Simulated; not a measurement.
# SiPH (singlet): B2PLYP, RKS PBE0, RPA-PBE over a scan of the distance Si1–H3, 6-31G, part 2 of 3

Gaussian basis; 6-31G, all electrons in the functionals, frozen cores in the correlation of double hybrids and RPA.

### Step 15. RKS PBE0, 1.483 Å

in.yaml reads:

```yaml
crystal:
  periodic: [false, false, false]
  atoms:
    - {symbol: Si, position_ang: [0.000000, 0.000000, 0.153800]}
    - {symbol: P, position_ang: [0.000000, 0.000000, -1.790600]}
    - {symbol: H, position_ang: [0.000000, 0.000000, 1.636800]}
basis:
  gaussian: {orbitals: 6-31G}
hamiltonian: {xc: {name: PBE0}}
```

Started as:

```sh
dft run in.yaml --threads 1 --pin off --events-out ev --progress --plain --max-ram 2393MiB
```

What it wrote, cut to the lines that bear on the results:

```text
Functional definition: PBE0
  name "PBE0"
  cite "Adamo & Barone, J. Chem. Phys. 110, 6158 (1999) doi:10.1063/1.478522"
  cite "Perdew, Burke & Ernzerhof, Phys. Rev. Lett. 77, 3865 (1996) doi:10.1103/PhysRevLett.77.3865"
  parent pbe
[...]
312 factors; integrals over basis functions are off by at most 1.7e-4 eV
[...]
mean field -17171.53669655 eV, -631.0423343127 hartree, gradient 3.6e-5 eV, S^2 0.000000; 0 other end points of the search recorded, 0 dependent functions left out
reference -17171.53671601 eV, -631.0423350278 hartree; 15, 15 occupied and 13, 13 virtual orbitals, 312 factors
Total energy: -17171.53671601 eV, -631.0423350278 hartree
```

Run time: 1.4 s. Hardware: 1 thread of Intel Xeon at 2.50GHz, shared host.

### Step 16. RKS PBE0, 1.609 Å

in.yaml reads:

```yaml
crystal:
  periodic: [false, false, false]
  atoms:
    - {symbol: Si, position_ang: [0.000000, 0.000000, 0.111800]}
    - {symbol: P, position_ang: [0.000000, 0.000000, -1.832600]}
    - {symbol: H, position_ang: [0.000000, 0.000000, 1.720800]}
basis:
  gaussian: {orbitals: 6-31G}
hamiltonian: {xc: {name: PBE0}}
```

Launched as before.

What it wrote, cut to the lines that bear on the results:

```text
Functional definition: PBE0
  name "PBE0"
  cite "Adamo & Barone, J. Chem. Phys. 110, 6158 (1999) doi:10.1063/1.478522"
  cite "Perdew, Burke & Ernzerhof, Phys. Rev. Lett. 77, 3865 (1996) doi:10.1103/PhysRevLett.77.3865"
  parent pbe
[...]
312 factors; integrals over basis functions are off by at most 1.8e-4 eV
[...]
mean field -17171.43336168 eV, -631.0385368262 hartree, gradient 2.8e-5 eV, S^2 0.000000; 0 other end points of the search recorded, 0 dependent functions left out
reference -17171.43338100 eV, -631.0385375360 hartree; 15, 15 occupied and 13, 13 virtual orbitals, 312 factors
Total energy: -17171.43338100 eV, -631.0385375360 hartree
```

Wall time 2.3 s (1 thread of Intel Xeon at 2.50GHz, shared host).

From 1.483 Å: +10.0 kJ/mol.

### Step 17. RKS PBE0, 1.812 Å

in.yaml reads:

```yaml
crystal:
  periodic: [false, false, false]
  atoms:
    - {symbol: Si, position_ang: [0.000000, 0.000000, 0.044133]}
    - {symbol: P, position_ang: [0.000000, 0.000000, -1.900267]}
    - {symbol: H, position_ang: [0.000000, 0.000000, 1.856133]}
basis:
  gaussian: {orbitals: 6-31G}
hamiltonian: {xc: {name: PBE0}}
```

Same command.

What it wrote, cut to the lines that bear on the results:

```text
Functional definition: PBE0
  name "PBE0"
  cite "Adamo & Barone, J. Chem. Phys. 110, 6158 (1999) doi:10.1063/1.478522"
  cite "Perdew, Burke & Ernzerhof, Phys. Rev. Lett. 77, 3865 (1996) doi:10.1103/PhysRevLett.77.3865"
  parent pbe
[...]
312 factors; integrals over basis functions are off by at most 1.6e-4 eV
[...]
mean field -17170.95127152 eV, -631.0208203397 hartree, gradient 1.3e-5 eV, S^2 0.000000; 0 other end points of the search recorded, 0 dependent functions left out
reference -17170.95129128 eV, -631.0208210656 hartree; 15, 15 occupied and 13, 13 virtual orbitals, 312 factors
Total energy: -17170.95129128 eV, -631.0208210656 hartree
```

Run time: 1.4 s. Hardware: 1 thread of Intel Xeon at 2.50GHz, shared host.

From 1.483 Å: +56.5 kJ/mol.

### Step 18. RKS PBE0, 2.020 Å

in.yaml reads:

```yaml
crystal:
  periodic: [false, false, false]
  atoms:
    - {symbol: Si, position_ang: [0.000000, 0.000000, -0.025200]}
    - {symbol: P, position_ang: [0.000000, 0.000000, -1.969600]}
    - {symbol: H, position_ang: [0.000000, 0.000000, 1.994800]}
basis:
  gaussian: {orbitals: 6-31G}
hamiltonian: {xc: {name: PBE0}}
```

The command is unchanged.

What it wrote, cut to the lines that bear on the results:

```text
Functional definition: PBE0
  name "PBE0"
  cite "Adamo & Barone, J. Chem. Phys. 110, 6158 (1999) doi:10.1063/1.478522"
  cite "Perdew, Burke & Ernzerhof, Phys. Rev. Lett. 77, 3865 (1996) doi:10.1103/PhysRevLett.77.3865"
  parent pbe
[...]
312 factors; integrals over basis functions are off by at most 1.6e-4 eV
[...]
mean field -17170.30965809 eV, -630.9972414811 hartree, gradient 8.0e-6 eV, S^2 0.000000; 0 other end points of the search recorded, 0 dependent functions left out
reference -17170.30967785 eV, -630.9972422071 hartree; 15, 15 occupied and 13, 13 virtual orbitals, 312 factors
Total energy: -17170.30967785 eV, -630.9972422071 hartree
```

Wall time 1.1 s (1 thread of Intel Xeon at 2.50GHz, shared host).

From 1.483 Å: +118.4 kJ/mol.

### Step 19. RKS PBE0, 2.322 Å

in.yaml reads:

```yaml
crystal:
  periodic: [false, false, false]
  atoms:
    - {symbol: Si, position_ang: [0.000000, 0.000000, -0.125867]}
    - {symbol: P, position_ang: [0.000000, 0.000000, -2.070267]}
    - {symbol: H, position_ang: [0.000000, 0.000000, 2.196133]}
basis:
  gaussian: {orbitals: 6-31G}
hamiltonian: {xc: {name: PBE0}}
```

Same command.

What it wrote, cut to the lines that bear on the results:

```text
Functional definition: PBE0
  name "PBE0"
  cite "Adamo & Barone, J. Chem. Phys. 110, 6158 (1999) doi:10.1063/1.478522"
  cite "Perdew, Burke & Ernzerhof, Phys. Rev. Lett. 77, 3865 (1996) doi:10.1103/PhysRevLett.77.3865"
  parent pbe
[...]
312 factors; integrals over basis functions are off by at most 1.2e-4 eV
[...]
mean field -17169.38105974 eV, -630.9631161211 hartree, gradient 2.4e-5 eV, S^2 0.000000; 0 other end points of the search recorded, 0 dependent functions left out
reference -17169.38107937 eV, -630.9631168425 hartree; 15, 15 occupied and 13, 13 virtual orbitals, 312 factors
Total energy: -17169.38107937 eV, -630.9631168425 hartree
```

It took 1.2 s on 1 thread of Intel Xeon at 2.50GHz, shared host.

From 1.483 Å: +208.0 kJ/mol.

### Step 20. RKS PBE0, 2.803 Å

in.yaml reads:

```yaml
crystal:
  periodic: [false, false, false]
  atoms:
    - {symbol: Si, position_ang: [0.000000, 0.000000, 0.286200]}
    - {symbol: P, position_ang: [0.000000, 0.000000, 2.230600]}
    - {symbol: H, position_ang: [0.000000, 0.000000, -2.516800]}
basis:
  gaussian: {orbitals: 6-31G}
hamiltonian: {xc: {name: PBE0}}
```

Launched as before.

What it wrote, cut to the lines that bear on the results:

```text
Functional definition: PBE0
  name "PBE0"
  cite "Adamo & Barone, J. Chem. Phys. 110, 6158 (1999) doi:10.1063/1.478522"
  cite "Perdew, Burke & Ernzerhof, Phys. Rev. Lett. 77, 3865 (1996) doi:10.1103/PhysRevLett.77.3865"
  parent pbe
[...]
312 factors; integrals over basis functions are off by at most 1.1e-4 eV
[...]
mean field -17168.17431137 eV, -630.9187689365 hartree, gradient 3.9e-5 eV, S^2 0.000000; 0 other end points of the search recorded, 0 dependent functions left out
reference -17168.17433119 eV, -630.9187696647 hartree; 15, 15 occupied and 13, 13 virtual orbitals, 312 factors
Total energy: -17168.17433119 eV, -630.9187696647 hartree
```

It took 1.5 s on 1 thread of Intel Xeon at 2.50GHz, shared host.

From 1.483 Å: +324.4 kJ/mol.

### Step 21. RKS PBE0, 3.247 Å

in.yaml reads:

```yaml
crystal:
  periodic: [false, false, false]
  atoms:
    - {symbol: Si, position_ang: [0.000000, 0.000000, 0.434200]}
    - {symbol: P, position_ang: [0.000000, 0.000000, 2.378600]}
    - {symbol: H, position_ang: [0.000000, 0.000000, -2.812800]}
basis:
  gaussian: {orbitals: 6-31G}
hamiltonian: {xc: {name: PBE0}}
```

The command is unchanged.

What it wrote, cut to the lines that bear on the results:

```text
Functional definition: PBE0
  name "PBE0"
  cite "Adamo & Barone, J. Chem. Phys. 110, 6158 (1999) doi:10.1063/1.478522"
  cite "Perdew, Burke & Ernzerhof, Phys. Rev. Lett. 77, 3865 (1996) doi:10.1103/PhysRevLett.77.3865"
  parent pbe
[...]
312 factors; integrals over basis functions are off by at most 1.6e-4 eV
[...]
mean field -17167.39953087 eV, -630.8902962782 hartree, gradient 5.9e-6 eV, S^2 0.000000; 0 other end points of the search recorded, 0 dependent functions left out
reference -17167.39955200 eV, -630.8902970547 hartree; 15, 15 occupied and 13, 13 virtual orbitals, 312 factors
Total energy: -17167.39955200 eV, -630.8902970547 hartree
```

Run time: 1.1 s. Hardware: 1 thread of Intel Xeon at 2.50GHz, shared host.

From 1.483 Å: +399.2 kJ/mol.

### Step 22. RKS PBE0, 3.941 Å

in.yaml reads:

```yaml
crystal:
  periodic: [false, false, false]
  atoms:
    - {symbol: Si, position_ang: [0.000000, 0.000000, -0.665533]}
    - {symbol: P, position_ang: [0.000000, 0.000000, -2.609933]}
    - {symbol: H, position_ang: [0.000000, 0.000000, 3.275467]}
basis:
  gaussian: {orbitals: 6-31G}
hamiltonian: {xc: {name: PBE0}}
```

Same command.

What it wrote, cut to the lines that bear on the results:

```text
Functional definition: PBE0
  name "PBE0"
  cite "Adamo & Barone, J. Chem. Phys. 110, 6158 (1999) doi:10.1063/1.478522"
  cite "Perdew, Burke & Ernzerhof, Phys. Rev. Lett. 77, 3865 (1996) doi:10.1103/PhysRevLett.77.3865"
  parent pbe
[...]
313 factors; integrals over basis functions are off by at most 1.2e-4 eV
[...]
mean field -17166.68148575 eV, -630.8639086068 hartree, gradient 1.3e-5 eV, S^2 0.000000; 4 other end points of the search recorded, 0 dependent functions left out
reference -17166.68150732 eV, -630.8639093993 hartree; 15, 15 occupied and 13, 13 virtual orbitals, 313 factors
Total energy: -17166.68150732 eV, -630.8639093993 hartree
```

Run time: 2.9 s. Hardware: 1 thread of Intel Xeon at 2.50GHz, shared host.

From 1.483 Å: +468.5 kJ/mol.

### Step 23. RKS PBE0, 5.070 Å

in.yaml reads:

```yaml
crystal:
  periodic: [false, false, false]
  atoms:
    - {symbol: Si, position_ang: [0.000000, 0.000000, -1.041867]}
    - {symbol: P, position_ang: [0.000000, 0.000000, -2.986267]}
    - {symbol: H, position_ang: [0.000000, 0.000000, 4.028133]}
basis:
  gaussian: {orbitals: 6-31G}
hamiltonian: {xc: {name: PBE0}}
```

Launched as before.

What it wrote, cut to the lines that bear on the results:

```text
Functional definition: PBE0
  name "PBE0"
  cite "Adamo & Barone, J. Chem. Phys. 110, 6158 (1999) doi:10.1063/1.478522"
  cite "Perdew, Burke & Ernzerhof, Phys. Rev. Lett. 77, 3865 (1996) doi:10.1103/PhysRevLett.77.3865"
  parent pbe
[...]
312 factors; integrals over basis functions are off by at most 1.7e-4 eV
[...]
mean field -17166.21426493 eV, -630.8467385582 hartree, gradient 1.1e-5 eV, S^2 0.000000; 1 other end points of the search recorded, 0 dependent functions left out
reference -17166.21428817 eV, -630.8467394124 hartree; 15, 15 occupied and 13, 13 virtual orbitals, 312 factors
Total energy: -17166.21428817 eV, -630.8467394124 hartree
```

It took 1.4 s on 1 thread of Intel Xeon at 2.50GHz, shared host.

From 1.483 Å: +513.5 kJ/mol.

### Step 24. RPA-PBE, 1.176 Å

in.yaml reads:

```yaml
crystal:
  periodic: [false, false, false]
  atoms:
    - {symbol: Si, position_ang: [0.000000, 0.000000, 0.256133]}
    - {symbol: P, position_ang: [0.000000, 0.000000, -1.688267]}
    - {symbol: H, position_ang: [0.000000, 0.000000, 1.432133]}
basis:
  gaussian: {orbitals: 6-31G}
magnetization: {spin_polarized: true, initial_magnetization: 0}
hamiltonian: {xc: {name: PBE}}
correlation: {method: rpa, electrons: outside_noble_gas}
```

The command is unchanged.

What it wrote, cut to the lines that bear on the results:

```text
Functional definition: PBE
  name "PBE"
  cite "Perdew, Burke & Ernzerhof, Phys. Rev. Lett. 77, 3865 (1996) doi:10.1103/PhysRevLett.77.3865"
  parent pbe
[...]
312 factors; integrals over basis functions are off by at most 9.9e-5 eV
[...]
mean field -17168.82942029 eV, -630.9428437451 hartree, gradient 1.8e-6 eV, S^2 0.000000; 2 other end points of the search recorded, 0 dependent functions left out
10 core orbitals not correlated: weight in the atoms' cores, before any rotation towards them, 1.000 or more for the frozen orbitals, at most 0.000 for the correlated occupied ones
reference -17143.47853628 eV, -630.0112159410 hartree; 5, 5 occupied and 13, 13 virtual orbitals, 312 factors
Total energy: -17149.05234774 eV, -630.2160497344 hartree
```

It took 3.9 s on 1 thread of Intel Xeon at 2.50GHz, shared host.

From the report: ⟨S²⟩ of the determinant 0.000 (pure singlet: 0.00).

### Step 25. RPA-PBE, 1.363 Å

in.yaml reads:

```yaml
crystal:
  periodic: [false, false, false]
  atoms:
    - {symbol: Si, position_ang: [0.000000, 0.000000, 0.193800]}
    - {symbol: P, position_ang: [0.000000, 0.000000, -1.750600]}
    - {symbol: H, position_ang: [0.000000, 0.000000, 1.556800]}
basis:
  gaussian: {orbitals: 6-31G}
magnetization: {spin_polarized: true, initial_magnetization: 0}
hamiltonian: {xc: {name: PBE}}
correlation: {method: rpa, electrons: outside_noble_gas}
```

Same command.

What it wrote, cut to the lines that bear on the results:

```text
Functional definition: PBE
  name "PBE"
  cite "Perdew, Burke & Ernzerhof, Phys. Rev. Lett. 77, 3865 (1996) doi:10.1103/PhysRevLett.77.3865"
  parent pbe
[...]
312 factors; integrals over basis functions are off by at most 1.5e-4 eV
[...]
mean field -17170.14116913 eV, -630.9910496260 hartree, gradient 1.6e-6 eV, S^2 0.000000; 2 other end points of the search recorded, 0 dependent functions left out
10 core orbitals not correlated: weight in the atoms' cores, before any rotation towards them, 1.000 or more for the frozen orbitals, at most 0.000 for the correlated occupied ones
reference -17144.71423081 eV, -630.0566268778 hartree; 5, 5 occupied and 13, 13 virtual orbitals, 312 factors
Total energy: -17150.39208204 eV, -630.2652840618 hartree
```

Run time: 4.1 s. Hardware: 1 thread of Intel Xeon at 2.50GHz, shared host.

From the report: ⟨S²⟩ of the determinant 0.000 (pure singlet: 0.00).

### Step 26. RPA-PBE, 1.483 Å

in.yaml reads:

```yaml
crystal:
  periodic: [false, false, false]
  atoms:
    - {symbol: Si, position_ang: [0.000000, 0.000000, 0.153800]}
    - {symbol: P, position_ang: [0.000000, 0.000000, -1.790600]}
    - {symbol: H, position_ang: [0.000000, 0.000000, 1.636800]}
basis:
  gaussian: {orbitals: 6-31G}
magnetization: {spin_polarized: true, initial_magnetization: 0}
hamiltonian: {xc: {name: PBE}}
correlation: {method: rpa, electrons: outside_noble_gas}
```

The command is unchanged.

What it wrote, cut to the lines that bear on the results:

```text
Functional definition: PBE
  name "PBE"
  cite "Perdew, Burke & Ernzerhof, Phys. Rev. Lett. 77, 3865 (1996) doi:10.1103/PhysRevLett.77.3865"
  parent pbe
[...]
312 factors; integrals over basis functions are off by at most 1.7e-4 eV
[...]
mean field -17170.34504346 eV, -630.9985418692 hartree, gradient 7.3e-8 eV, S^2 0.000000; 2 other end points of the search recorded, 0 dependent functions left out
10 core orbitals not correlated: weight in the atoms' cores, before any rotation towards them, 1.000 or more for the frozen orbitals, at most 0.000 for the correlated occupied ones
reference -17144.84255216 eV, -630.0613426001 hartree; 5, 5 occupied and 13, 13 virtual orbitals, 312 factors
Total energy: -17150.61293055 eV, -630.2734000946 hartree
```

It took 3.4 s on 1 thread of Intel Xeon at 2.50GHz, shared host.

From the report: ⟨S²⟩ of the determinant 0.000 (pure singlet: 0.00).

### Step 27. RPA-PBE, 1.609 Å

in.yaml reads:

```yaml
crystal:
  periodic: [false, false, false]
  atoms:
    - {symbol: Si, position_ang: [0.000000, 0.000000, 0.111800]}
    - {symbol: P, position_ang: [0.000000, 0.000000, -1.832600]}
    - {symbol: H, position_ang: [0.000000, 0.000000, 1.720800]}
basis:
  gaussian: {orbitals: 6-31G}
magnetization: {spin_polarized: true, initial_magnetization: 0}
hamiltonian: {xc: {name: PBE}}
correlation: {method: rpa, electrons: outside_noble_gas}
```

Same command.

What it wrote, cut to the lines that bear on the results:

```text
Functional definition: PBE
  name "PBE"
  cite "Perdew, Burke & Ernzerhof, Phys. Rev. Lett. 77, 3865 (1996) doi:10.1103/PhysRevLett.77.3865"
  parent pbe
[...]
312 factors; integrals over basis functions are off by at most 1.8e-4 eV
[...]
mean field -17170.27386187 eV, -630.9959259942 hartree, gradient 8.6e-6 eV, S^2 0.000000; 2 other end points of the search recorded, 0 dependent functions left out
10 core orbitals not correlated: weight in the atoms' cores, before any rotation towards them, 1.000 or more for the frozen orbitals, at most 0.000 for the correlated occupied ones
reference -17144.67488682 eV, -630.0551810126 hartree; 5, 5 occupied and 13, 13 virtual orbitals, 312 factors
Total energy: -17150.56090802 eV, -630.2714883021 hartree
```

Run time: 4.7 s. Hardware: 1 thread of Intel Xeon at 2.50GHz, shared host.

From the report: ⟨S²⟩ of the determinant 0.000 (pure singlet: 0.00).

From 1.483 Å: +5.0 kJ/mol.

### Step 28. RPA-PBE, 1.812 Å

in.yaml reads:

```yaml
crystal:
  periodic: [false, false, false]
  atoms:
    - {symbol: Si, position_ang: [0.000000, 0.000000, 0.044133]}
    - {symbol: P, position_ang: [0.000000, 0.000000, -1.900267]}
    - {symbol: H, position_ang: [0.000000, 0.000000, 1.856133]}
basis:
  gaussian: {orbitals: 6-31G}
magnetization: {spin_polarized: true, initial_magnetization: 0}
hamiltonian: {xc: {name: PBE}}
correlation: {method: rpa, electrons: outside_noble_gas}
```

The command is unchanged.

What it wrote, cut to the lines that bear on the results:

```text
Functional definition: PBE
  name "PBE"
  cite "Perdew, Burke & Ernzerhof, Phys. Rev. Lett. 77, 3865 (1996) doi:10.1103/PhysRevLett.77.3865"
  parent pbe
[...]
312 factors; integrals over basis functions are off by at most 1.6e-4 eV
[...]
mean field -17169.84986869 eV, -630.9803445320 hartree, gradient 1.1e-6 eV, S^2 0.000000; 2 other end points of the search recorded, 0 dependent functions left out
10 core orbitals not correlated: weight in the atoms' cores, before any rotation towards them, 1.000 or more for the frozen orbitals, at most 0.000 for the correlated occupied ones
reference -17144.07097053 eV, -630.0329874984 hartree; 5, 5 occupied and 13, 13 virtual orbitals, 312 factors
Total energy: -17150.17613513 eV, -630.2573481593 hartree
```

It took 4 s on 1 thread of Intel Xeon at 2.50GHz, shared host.

From the report: ⟨S²⟩ of the determinant 0.000 (pure singlet: 0.00).

From 1.483 Å: +42.1 kJ/mol.

### Step 29. RPA-PBE, 2.020 Å

in.yaml reads:

```yaml
crystal:
  periodic: [false, false, false]
  atoms:
    - {symbol: Si, position_ang: [0.000000, 0.000000, -0.025200]}
    - {symbol: P, position_ang: [0.000000, 0.000000, -1.969600]}
    - {symbol: H, position_ang: [0.000000, 0.000000, 1.994800]}
basis:
  gaussian: {orbitals: 6-31G}
magnetization: {spin_polarized: true, initial_magnetization: 0}
hamiltonian: {xc: {name: PBE}}
correlation: {method: rpa, electrons: outside_noble_gas}
```

Same command.

What it wrote, cut to the lines that bear on the results:

```text
Functional definition: PBE
  name "PBE"
  cite "Perdew, Burke & Ernzerhof, Phys. Rev. Lett. 77, 3865 (1996) doi:10.1103/PhysRevLett.77.3865"
  parent pbe
[...]
312 factors; integrals over basis functions are off by at most 1.6e-4 eV
[...]
mean field -17169.27142263 eV, -630.9590870314 hartree, gradient 1.0e-6 eV, S^2 0.000000; 2 other end points of the search recorded, 0 dependent functions left out
10 core orbitals not correlated: weight in the atoms' cores, before any rotation towards them, 1.000 or more for the frozen orbitals, at most 0.000 for the correlated occupied ones
reference -17143.29084222 eV, -630.0043183116 hartree; 5, 5 occupied and 13, 13 virtual orbitals, 312 factors
Total energy: -17149.65463475 eV, -630.2381833736 hartree
```

Wall time 3.7 s (1 thread of Intel Xeon at 2.50GHz, shared host).

From the report: ⟨S²⟩ of the determinant 0.000 (pure singlet: 0.00).

From 1.483 Å: +92.5 kJ/mol.

### Step 30. RPA-PBE, 2.322 Å

in.yaml reads:

```yaml
crystal:
  periodic: [false, false, false]
  atoms:
    - {symbol: Si, position_ang: [0.000000, 0.000000, -0.125867]}
    - {symbol: P, position_ang: [0.000000, 0.000000, -2.070267]}
    - {symbol: H, position_ang: [0.000000, 0.000000, 2.196133]}
basis:
  gaussian: {orbitals: 6-31G}
magnetization: {spin_polarized: true, initial_magnetization: 0}
hamiltonian: {xc: {name: PBE}}
correlation: {method: rpa, electrons: outside_noble_gas}
```

Same command.

What it wrote, cut to the lines that bear on the results:

```text
Functional definition: PBE
  name "PBE"
  cite "Perdew, Burke & Ernzerhof, Phys. Rev. Lett. 77, 3865 (1996) doi:10.1103/PhysRevLett.77.3865"
  parent pbe
[...]
312 factors; integrals over basis functions are off by at most 1.2e-4 eV
[...]
mean field -17168.43684370 eV, -630.9284168214 hartree, gradient 6.3e-6 eV, S^2 0.000000; 11 other end points of the search recorded, 0 dependent functions left out
10 core orbitals not correlated: weight in the atoms' cores, before any rotation towards them, 1.000 or more for the frozen orbitals, at most 0.000 for the correlated occupied ones
reference -17142.14737479 eV, -629.9622966585 hartree; 5, 5 occupied and 13, 13 virtual orbitals, 312 factors
Total energy: -17148.93306039 eV, -630.2116660048 hartree
```

Run time: 9.6 s. Hardware: 1 thread of Intel Xeon at 2.50GHz, shared host.

From the report: ⟨S²⟩ of the determinant 0.000 (pure singlet: 0.00).

From 1.483 Å: +162.1 kJ/mol.

### Step 31. RPA-PBE, 2.803 Å

in.yaml reads:

```yaml
crystal:
  periodic: [false, false, false]
  atoms:
    - {symbol: Si, position_ang: [0.000000, 0.000000, 0.286200]}
    - {symbol: P, position_ang: [0.000000, 0.000000, 2.230600]}
    - {symbol: H, position_ang: [0.000000, 0.000000, -2.516800]}
basis:
  gaussian: {orbitals: 6-31G}
magnetization: {spin_polarized: true, initial_magnetization: 0}
hamiltonian: {xc: {name: PBE}}
correlation: {method: rpa, electrons: outside_noble_gas}
```

Same command.

What it wrote, cut to the lines that bear on the results:

```text
Functional definition: PBE
  name "PBE"
  cite "Perdew, Burke & Ernzerhof, Phys. Rev. Lett. 77, 3865 (1996) doi:10.1103/PhysRevLett.77.3865"
  parent pbe
[...]
312 factors; integrals over basis functions are off by at most 1.1e-4 eV
[...]
mean field -17167.54742369 eV, -630.8957312390 hartree, gradient 1.1e-6 eV, S^2 0.638470; 10 other end points of the search recorded, 0 dependent functions left out
10 core orbitals not correlated: weight in the atoms' cores, before any rotation towards them, 1.000 or more for the frozen orbitals, at most 0.000 for the correlated occupied ones
reference -17142.22349394 eV, -629.9650939859 hartree; 5, 5 occupied and 13, 13 virtual orbitals, 312 factors
Total energy: -17148.04903467 eV, -630.1791786589 hartree
```

Run time: 9 s. Hardware: 1 thread of Intel Xeon at 2.50GHz, shared host.

From the report: ⟨S²⟩ of the determinant 0.638 (pure singlet: 0.00). The determinant is far from a pure spin state, so its energy mixes those of several spin states (harmless only where they are near-degenerate, as at dissociation).

From 1.483 Å: +247.4 kJ/mol.

(Part 2 of 3 ends here.)
